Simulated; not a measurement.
LiTaO3 in space group R3c (No. 161; Li on 6a, Ta on 6a, O on 18b) is relaxed with PBEsol in a plane-wave PAW code. What lattice parameters of the conventional cell result?

a = 5.139 Å, c = 13.766 Å.

Give the free coordinates with the occupied sites.

In one choice of origin and axes:

```csv
atom,site,symmetry,x,y,z
Li,6a,3.,0.0000,0.0000,0.2821
Ta,6a,3.,0.0000,0.0000,0.4990
O,18b,1,0.0483,0.3438,0.0690
```

Is it a metal or does it have a gap at this level?

A gap of 3.79 eV, indirect.

Measured, for comparison: gap (eV) 3.93 [experimental column, as cited; temperature not stated; as given in arXiv:1204.4024] against 3.79 (3.67 with spin–orbit coupling); HSE06 5.37. The calculation is for a static lattice.

Symmetry was held in the PBEsol relaxation. No spin polarisation was allowed. Spin–orbit coupling is left out wherever it is not named.

Potentials: the earlier of the program's two PAW sets. The files were generated under PBE; for other functionals the program regenerates the frozen cores, and for LDA and PBEsol the local potential too.
